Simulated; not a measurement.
# AlO₂+ (quintet): correlated methods under varied settings

Aim: run AlO₂+ (quintet) at one geometry under a spread of methods and options, and see what each costs and gives.

Program: an electronic-structure code, Gaussian basis. Level of theory: the settings change from run to run. These are calculated values, not measurements.

38 further runs of the same task are left out: 17 for a known fault of the program, 11 that didn't finish, 10 set aside as unsound or not needed.

**1. The system**

The geometry is a PBE0/def2-TZVP stationary point (not a proven minimum) of the parent state, kept for this charge and spin.

3 atoms, charge 1, spin multiplicity 5.

Atoms are counted from 1 here; the program's logs count them from 0.

Bond lengths: O1–Al2 1.782 Å, Al2–O3 1.782 Å. Angles: O1–Al2–O3 180.0°.

**2. HF/def2-SVP**

Input file in.yaml:

```yaml
crystal:
  periodic: [false, false, false]
  atoms:
    - {symbol: O, position_ang: [0.000000, 0.000000, 1.781800]}
    - {symbol: Al, position_ang: [0.000000, 0.000000, 0.000000]}
    - {symbol: O, position_ang: [0.000000, 0.000000, -1.781800]}
basis:
  gaussian: {orbitals: def2-SVP}
total_charge: 1
magnetization: {spin_polarized: true, initial_magnetization: 4}
hamiltonian: {xc: hf}
output: {orbitals: {seedname: orbitals}}
```

The run is started by

```console
> dft run in.yaml --threads 1 --pin off --events-out ev --progress --plain --max-ram 2393MiB
```

The log of the run:

```text
Functional definition: HF
  name "HF"
  cite "Fock, Z. Phys. 61, 126 (1930) doi:10.1007/BF01340294"
  parent pbe
  exchange = exact_x
  correlation = 0
414 factors; integrals over basis functions are off by at most 5.9e-4 eV
mean field evaluation 1: about -10635.4938 eV, gradient 2.0e1 eV
mean field evaluation 2: about -10635.5710 eV, gradient 2.0e1 eV
mean field evaluation 4: about -10637.7067 eV, gradient 1.9e0 eV
mean field evaluation 8: about -10637.8133 eV, gradient 3.9e-3 eV
mean field evaluation 16: about -10637.8133 eV, gradient 3.7e-4 eV
mean field evaluation 32: about -10638.8174 eV, gradient 2.6e-5 eV
mean field evaluation 64: about -10632.6578 eV, gradient 1.8e1 eV
mean field evaluation 96: about -10638.8095 eV, gradient 3.4e-1 eV
mean field evaluation 128: about -10637.4221 eV, gradient 2.3e0 eV
mean field evaluation 160: about -10637.5858 eV, gradient 2.3e-1 eV
mean field evaluation 192: about -10637.1669 eV, gradient 3.1e-1 eV
mean field evaluation 224: about -10637.2626 eV, gradient 9.5e0 eV
mean field evaluation 256: about -10628.7969 eV, gradient 1.2e1 eV
mean field -10638.81742649 eV, -390.9693291739 hartree, gradient 2.0e-5 eV, S^2 6.021038; 4 other end points of the search recorded, 0 dependent functions left out
reference -10638.81742649 eV, -390.9693291739 hartree; 16, 12 occupied and 30, 34 virtual orbitals, 414 factors
Total energy: -10638.81742649 eV, -390.9693291739 hartree
```

Wall time 1.4 s (1 thread of Arm Neoverse V1, shared host).

From the report: ⟨S²⟩ of the determinant 6.021 (pure quintet: 6.00).

**3. MP2 on ROHF/6-31G***

Input file in.yaml:

```yaml
crystal:
  periodic: [false, false, false]
  atoms:
    - {symbol: O, position_ang: [0.000000, 0.000000, 1.781800]}
    - {symbol: Al, position_ang: [0.000000, 0.000000, 0.000000]}
    - {symbol: O, position_ang: [0.000000, 0.000000, -1.781800]}
basis:
  gaussian: {orbitals: "6-31G*"}
total_charge: 1
magnetization: {spin_polarized: false, initial_magnetization: 4}
correlation: {method: mp2, electrons: valence}
scf: {lower_state_search: off}
```

Launched as before.

The log of the run, shortened:

```text
Functional definition: HF
  name "HF"
  cite "Fock, Z. Phys. 61, 126 (1930) doi:10.1007/BF01340294"
  parent pbe
[...]
415 factors; integrals over basis functions are off by at most 7.7e-4 eV
[...]
mean field -10643.75028627 eV, -391.1506084275 hartree, gradient 1.5e-6 eV, S^2 6.000000; 0 other end points of the search recorded, 0 dependent functions left out
7 core orbitals not correlated: weight in the atoms' cores, before any rotation towards them, 1.000 or more for the frozen orbitals, at most 0.000 for the correlated occupied ones
reference -10643.75028627 eV, -391.1506084275 hartree; 9, 5 occupied and 33, 37 virtual orbitals, 415 factors
second order -7.36552021 eV of doubles, -0.20276567 eV of singles
Total energy: -10651.31857215 eV, -391.4287378034 hartree
Checks for a lower state left out: stability, starts, cluster_reference, orbital_swaps, neighbouring_geometries, increment
```

Wall time 0.3 s (1 thread of Arm Neoverse V1, shared host).

**4. BCCD(T) on UHF/STO-3G**

Input file in.yaml:

```yaml
crystal:
  periodic: [false, false, false]
  atoms:
    - {symbol: O, position_ang: [0.000000, 0.000000, 1.781800]}
    - {symbol: Al, position_ang: [0.000000, 0.000000, 0.000000]}
    - {symbol: O, position_ang: [0.000000, 0.000000, -1.781800]}
basis:
  gaussian: {orbitals: STO-3G}
total_charge: 1
magnetization: {spin_polarized: true, initial_magnetization: 4}
correlation: {method: bccd_t, electrons: outside_noble_gas}
accuracy: high
output: {forces: true}
```

Same command.

The log of the run, shortened:

```text
Functional definition: HF
  name "HF"
  cite "Fock, Z. Phys. 61, 126 (1930) doi:10.1007/BF01340294"
  parent pbe
[...]
322 factors; integrals over basis functions are off by at most 2.6e-8 eV
[...]
mean field -10514.86526935 eV, -386.4141714169 hartree, gradient 1.3e-8 eV, S^2 6.039591; 23 other end points of the search recorded, 0 dependent functions left out
determinant -10514.86526935 eV, -386.4141714169 hartree, with singles and doubles -10516.42496466 eV, -386.4714891623 hartree
determinant -10514.04439572 eV, -386.3840048674 hartree, with singles and doubles -10515.80265198 eV, -386.4486195932 hartree
determinant -10514.02375888 eV, -386.3832464776 hartree, with singles and doubles -10515.75142828 eV, -386.4467371569 hartree
determinant -10513.63900417 eV, -386.3691070028 hartree, with singles and doubles -10516.60255569 eV, -386.4780155125 hartree
[...]
reference -10513.63900417 eV, -386.3691070028 hartree; 9, 5 occupied and 3, 7 virtual orbitals, 322 factors
second order -1.66009753 eV of doubles, -0.00000000 eV of singles
cycle   1  -2.94644738 eV  change   -1.2e-2 eV  update   1.8e-2
[...]
cycle  32  -2.81274928 eV  change  -4.5e-10 eV  update  3.7e-10
perturbative correction -0.26068211 eV, -0.0095798907 hartree
WARN: the results are in doubt because among natural orbitals full CI differs from the method by -0.122 eV
[...]
Total energy: -10516.71243555 eV, -386.4820535229 hartree
Atom 0 at     0.000000     0.000000     1.781800 Å, force    -0.000000     0.000000     4.060113 eV/Å
Atom 1 at     0.000000     0.000000     0.000000 Å, force     0.000000    -0.000000     0.000000 eV/Å
Atom 2 at     0.000000     0.000000    -1.781800 Å, force     0.000000     0.000000    -4.060113 eV/Å
Dipole moment:     0.000000    -0.000000    -0.000000 e Å
In doubt: among natural orbitals full CI differs from the method by -0.122 eV
```

It took 2.2 s on 1 thread of Arm Neoverse V1, shared host.

From the report: ⟨S²⟩ of the determinant 6.183 (pure quintet: 6.00); correlation -3.0734 eV; largest double amplitude 0.30. Mind the lines of doubt at the end of the log.

**5. BCCD on ROHF/6-31G**

Input file in.yaml:

```yaml
crystal:
  periodic: [false, false, false]
  atoms:
    - {symbol: O, position_ang: [0.000000, 0.000000, 1.781800]}
    - {symbol: Al, position_ang: [0.000000, 0.000000, 0.000000]}
    - {symbol: O, position_ang: [0.000000, 0.000000, -1.781800]}
basis:
  gaussian: {orbitals: 6-31G}
total_charge: 1
magnetization: {spin_polarized: false, initial_magnetization: 4}
correlation: {method: bccd, electrons: all}
output: {forces: true}
```

Launched as before.

The log of the run, shortened:

```text
Functional definition: HF
  name "HF"
  cite "Fock, Z. Phys. 61, 126 (1930) doi:10.1007/BF01340294"
  parent pbe
[...]
288 factors; integrals over basis functions are off by at most 1.2e-4 eV
[...]
mean field -10642.19506523 eV, -391.0934551084 hartree, gradient 2.6e-6 eV, S^2 6.000000; 27 other end points of the search recorded, 0 dependent functions left out
[...]
determinant -10642.19506523 eV, -391.0934551084 hartree, with singles and doubles -10647.49135943 eV, -391.2880903301 hartree
determinant -10641.17645726 eV, -391.0560219558 hartree, with singles and doubles -10646.89732401 eV, -391.2662599313 hartree
determinant -10641.17637312 eV, -391.0560188636 hartree, with singles and doubles -10646.75350286 eV, -391.2609746014 hartree
determinant -10641.15989995 eV, -391.0554134859 hartree, with singles and doubles -10646.73833973 eV, -391.2604173665 hartree
[...]
determinant -10642.19506523 eV, -391.0934551084 hartree, with singles and doubles -10647.52752456 eV, -391.2894193744 hartree
determinant -10640.56532941 eV, -391.0335634216 hartree, with singles and doubles -10647.50367647 eV, -391.2885429732 hartree
reference -10640.56532941 eV, -391.0335634216 hartree; 16, 12 occupied and 15, 19 virtual orbitals, 288 factors
second order -6.33660710 eV of doubles, -0.41412191 eV of singles
cycle   1  -6.94421123 eV  change   -5.9e-3 eV  update   1.4e-2
[...]
cycle  17  -6.91188952 eV  change    3.3e-7 eV  update   3.4e-7
WARN: these amplitudes may be one of several solutions (largest doubles amplitude 0.14, level shift 17.59 eV)
[...]
Total energy: -10647.47721893 eV, -391.2875706765 hartree
Atom 0 at     0.000000     0.000000     1.781800 Å, force     0.000000     0.000000     4.617523 eV/Å
Atom 1 at     0.000000     0.000000     0.000000 Å, force    -0.000000    -0.000000    -0.000000 eV/Å
Atom 2 at     0.000000     0.000000    -1.781800 Å, force     0.000000     0.000000    -4.617523 eV/Å
Dipole moment:    -0.000000    -0.000000     0.000000 e Å
```

Run time: 15 s. Hardware: 1 thread of Arm Neoverse V1, shared host.

From the report: correlation -6.9119 eV; largest double amplitude 0.14. The report flags that the cluster equations may have other roots.

**6. CASSCF(4,5)/cc-pVDZ**

Edit in.yaml of step 5 so:

```diff
@@ -7,6 +7,7 @@
 basis:
-  gaussian: {orbitals: 6-31G}
+  gaussian: {orbitals: cc-pVDZ, fitting: {mean_field: def2-universal-jkfit}}
 total_charge: 1
 magnetization: {spin_polarized: false, initial_magnetization: 4}
-correlation: {method: bccd, electrons: all}
+correlation: {active_space: {window: {electrons: 4, orbitals: 5}, states: [{multiplicity: 5, weights: [1, 1, 0.5, 1]}]}}
+scf: {lower_state_search: off}
 output: {forces: true}
```

The command is unchanged.

The log of the run, shortened:

```text
Functional definition: HF
  name "HF"
  cite "Fock, Z. Phys. 61, 126 (1930) doi:10.1007/BF01340294"
  parent pbe
[...]
282 factors; integrals over basis functions are off by at most 9.1e-2 eV
[...]
mean field -10644.20257327 eV, -391.1672296680 hartree, gradient 1.9e-6 eV, S^2 6.000000; 0 other end points of the search recorded, 0 dependent functions left out
reference -10644.20257327 eV, -391.1672296680 hartree; 16, 12 occupied and 30, 34 virtual orbitals, 282 factors
state -10643.90787568 eV, -391.1563997315 hartree
state -10641.22892062 eV, -391.0579499489 hartree
state -10634.35463408 eV, -390.8053245779 hartree
state -10627.98360285 eV, -390.5711934985 hartree
[...]
WARN: the results are in doubt because the forces break the atoms' symmetry
Total energy: -10637.22791891 eV, -390.9109158480 hartree
Atom 0 at     0.000000     0.000000     1.781800 Å, force     0.000000    -0.000000     8.009247 eV/Å
Atom 1 at     0.000000     0.000000     0.000000 Å, force     0.000000     0.000000    -7.658118 eV/Å
Atom 2 at     0.000000     0.000000    -1.781800 Å, force    -0.000000    -0.000000    -0.351130 eV/Å
Dipole moment:     0.000000     0.000000     1.299271 e Å
In doubt: the forces break the atoms' symmetry
Checks for a lower state left out: stability, starts, cluster_reference, orbital_swaps, neighbouring_geometries, increment
```

Run time: 0.36 s. Hardware: 1 thread of Arm Neoverse V1, shared host.

From the report: 5 determinants; active occupations (of the averaged states) 1.00, 0.86, 0.71, 0.71, 0.71. The program marks this result as in doubt; its last lines say why.

**7. BCCD(T) on UHF/cc-pVDZ**

Input file in.yaml:

```yaml
crystal:
  periodic: [false, false, false]
  atoms:
    - {symbol: O, position_ang: [0.000000, 0.000000, 1.781800]}
    - {symbol: Al, position_ang: [0.000000, 0.000000, 0.000000]}
    - {symbol: O, position_ang: [0.000000, 0.000000, -1.781800]}
basis:
  gaussian: {orbitals: cc-pVDZ}
total_charge: 1
magnetization: {spin_polarized: true, initial_magnetization: 4}
correlation: {method: bccd_t, electrons: outside_noble_gas}
scf: {lower_state_search: light}
```

The command is unchanged.

The log of the run, shortened:

```text
Functional definition: HF
  name "HF"
  cite "Fock, Z. Phys. 61, 126 (1930) doi:10.1007/BF01340294"
  parent pbe
[...]
436 factors; integrals over basis functions are off by at most 5.8e-4 eV
[...]
mean field -10644.53546220 eV, -391.1794631106 hartree, gradient 9.7e-6 eV, S^2 6.023192; 26 other end points of the search recorded, 0 dependent functions left out
determinant -10644.53546220 eV, -391.1794631106 hartree, with singles and doubles -10652.94794072 eV, -391.4886159939 hartree
determinant -10643.51274889 eV, -391.1418790898 hartree, with singles and doubles -10652.90814378 eV, -391.4871534836 hartree
determinant -10643.36379640 eV, -391.1364051865 hartree, with singles and doubles -10652.00165105 eV, -391.4538404902 hartree
determinant -10643.35678437 eV, -391.1361474992 hartree, with singles and doubles -10651.99076758 eV, -391.4534405299 hartree
[...]
determinant -10644.53546220 eV, -391.1794631106 hartree, with singles and doubles -10652.96293077 eV, -391.4891668681 hartree
determinant -10643.51274889 eV, -391.1418790898 hartree, with singles and doubles -10652.89633754 eV, -391.4867196122 hartree
determinant -10642.79553701 eV, -391.1155220392 hartree, with singles and doubles -10652.45113760 eV, -391.4703588161 hartree
7 core orbitals not correlated: weight in the atoms' cores, before any rotation towards them, 1.000 or more for the frozen orbitals, at most 0.000 for the correlated occupied ones
reference -10644.53546220 eV, -391.1794631106 hartree; 9, 5 occupied and 30, 34 virtual orbitals, 436 factors
second order -7.52518298 eV of doubles, -0.00000000 eV of singles
cycle   1  -8.36778252 eV  change    6.0e-2 eV  update   2.6e-2
[...]
cycle  15  -8.37525336 eV  change   -4.9e-6 eV  update   4.0e-6
perturbative correction -0.26497575 eV, -0.0097376793 hartree
Total energy: -10653.17569132 eV, -391.4969856741 hartree
```

Wall time 16 s (1 thread of Arm Neoverse V1, shared host).

From the report: ⟨S²⟩ of the determinant 6.023 (pure quintet: 6.00); correlation -8.6402 eV; largest double amplitude 0.05.

**8. CCSD on UHF/cc-pVDZ**

Edit in.yaml of step 7 so:

```diff
@@ -10,3 +10,3 @@
 magnetization: {spin_polarized: true, initial_magnetization: 4}
-correlation: {method: bccd_t, electrons: outside_noble_gas}
-scf: {lower_state_search: light}
+correlation: {method: ccsd, electrons: outside_noble_gas}
+scf: {lower_state_search: off}
```

Launched as before.

The log of the run, shortened:

```text
Functional definition: HF
  name "HF"
  cite "Fock, Z. Phys. 61, 126 (1930) doi:10.1007/BF01340294"
  parent pbe
[...]
436 factors; integrals over basis functions are off by at most 5.8e-4 eV
[...]
mean field -10644.53546220 eV, -391.1794631106 hartree, gradient 9.7e-6 eV, S^2 6.023192; 0 other end points of the search recorded, 0 dependent functions left out
7 core orbitals not correlated: weight in the atoms' cores, before any rotation towards them, 1.000 or more for the frozen orbitals, at most 0.000 for the correlated occupied ones
reference -10644.53546220 eV, -391.1794631106 hartree; 9, 5 occupied and 30, 34 virtual orbitals, 436 factors
second order -7.52518298 eV of doubles, -0.00000000 eV of singles
cycle   1  -8.05697408 eV  change   -5.3e-1 eV  update   8.9e-2
[...]
cycle  16  -8.42747673 eV  change   -7.9e-6 eV  update   1.7e-5
Total energy: -10652.96293893 eV, -391.4891671681 hartree
Checks for a lower state left out: stability, starts, cluster_reference, orbital_swaps, neighbouring_geometries, increment
```

Wall time 0.9 s (1 thread of Arm Neoverse V1, shared host).

From the report: ⟨S²⟩ of the determinant 6.023 (pure quintet: 6.00); correlation -8.4275 eV; T1 0.036; largest double amplitude 0.05.

**9. CCSD on UHF/cc-pVDZ**

Edit in.yaml of step 8 so:

```diff
@@ -11,2 +11,3 @@
 correlation: {method: ccsd, electrons: outside_noble_gas}
-scf: {lower_state_search: off}
+accuracy: high
+scf: {omitted_lower_state_checks: [cluster_reference]}
```

Launched as before.

The log of the run, shortened:

```text
Functional definition: HF
  name "HF"
  cite "Fock, Z. Phys. 61, 126 (1930) doi:10.1007/BF01340294"
  parent pbe
[...]
868 factors; integrals over basis functions are off by at most 3.1e-9 eV
[...]
mean field -10644.53559724 eV, -391.1794680732 hartree, gradient 1.7e-8 eV, S^2 6.023192; 19 other end points of the search recorded, 0 dependent functions left out
7 core orbitals not correlated: weight in the atoms' cores, before any rotation towards them, 1.000 or more for the frozen orbitals, at most 0.000 for the correlated occupied ones
reference -10644.53559724 eV, -391.1794680732 hartree; 9, 5 occupied and 30, 34 virtual orbitals, 868 factors
second order -7.52520431 eV of doubles, -0.00000000 eV of singles
cycle   1  -8.05698770 eV  change   -5.3e-1 eV  update   8.9e-2
[...]
cycle  36  -8.42748328 eV  change  -5.5e-10 eV  update  8.1e-10
Total energy: -10652.96308052 eV, -391.4891723714 hartree
Checks for a lower state left out: cluster_reference
```

Run time: 5 s. Hardware: 1 thread of Arm Neoverse V1, shared host.

From the report: ⟨S²⟩ of the determinant 6.023 (pure quintet: 6.00); correlation -8.4275 eV; T1 0.036; largest double amplitude 0.05.

**10. HF/STO-3G**

Input file in.yaml:

```yaml
crystal:
  periodic: [false, false, false]
  atoms:
    - {symbol: O, position_ang: [0.000000, 0.000000, 1.781800]}
    - {symbol: Al, position_ang: [0.000000, 0.000000, 0.000000]}
    - {symbol: O, position_ang: [0.000000, 0.000000, -1.781800]}
basis:
  gaussian: {orbitals: STO-3G}
total_charge: 1
magnetization: {spin_polarized: false, initial_magnetization: 4}
hamiltonian: {xc: hf}
scf: {lower_state_search: full}
output: {forces: true, orbitals: {seedname: orbitals}}
```

The command is unchanged.

The log of the run, shortened:

```text
Functional definition: HF
  name "HF"
  cite "Fock, Z. Phys. 61, 126 (1930) doi:10.1007/BF01340294"
  parent pbe
[...]
233 factors; integrals over basis functions are off by at most 2.2e-5 eV
[...]
mean field -10514.50551225 eV, -386.4009505872 hartree, gradient 1.9e-5 eV, S^2 6.000000; 15 other end points of the search recorded, 0 dependent functions left out
[...]
reference -10514.50551225 eV, -386.4009505872 hartree; 16, 12 occupied and 3, 7 virtual orbitals, 233 factors
WARN: the results are in doubt because the forces break the atoms' symmetry
Total energy: -10514.50551225 eV, -386.4009505872 hartree
Atom 0 at     0.000000     0.000000     1.781800 Å, force    -0.000000     0.000000     8.122345 eV/Å
Atom 1 at     0.000000     0.000000     0.000000 Å, force     0.000000    -0.000000    -7.085093 eV/Å
Atom 2 at     0.000000     0.000000    -1.781800 Å, force     0.000000     0.000000    -1.037252 eV/Å
Dipole moment:    -0.000000    -0.000000     0.791986 e Å
In doubt: the forces break the atoms' symmetry
```

It took 0.45 s on 1 thread of Arm Neoverse V1, shared host.

Mind the lines of doubt at the end of the log.

**11. The runs in one table**

 † marks a result that the program doubts.

| level | correlated | functions | energy (eV) | time |
| --- | --- | --- | --- | --- |
| HF/def2-SVP |  | 46 | -10638.8174 | 1.4 s |
| MP2 on ROHF/6-31G* | valence | 49 | -10651.3186 | 0.3 s |
| BCCD(T) on UHF/STO-3G † | outside noble gas | 19 | -10516.7124 | 2.2 s |
| BCCD on ROHF/6-31G † | all | 31 | -10647.4772 | 15 s |
| CASSCF(4,5)/cc-pVDZ (mean of several states) † |  | 46 | -10637.2279 | 0.36 s |
| BCCD(T) on UHF/cc-pVDZ | outside noble gas | 46 | -10653.1757 | 16 s |
| CCSD on UHF/cc-pVDZ | outside noble gas | 46 | -10652.9629 | 0.9 s |
| CCSD on UHF/cc-pVDZ | outside noble gas | 46 | -10652.9631 | 5 s |
| HF/STO-3G † |  | 19 | -10514.5055 | 0.45 s |

**12. Summary of results**

| quantity | value |
| --- | --- |
| runs | 9 |
| quickest | MP2 on ROHF/6-31G*, 0.3 s |
| slowest | BCCD(T) on UHF/cc-pVDZ, 16 s |

**Reading.** Total energies in different bases, with other cores or another treatment of relativity can't be set against each other. BCCD(T) on UHF/cc-pVDZ took 52 times as long as MP2 on ROHF/6-31G*; the jobs differ in more than the method.
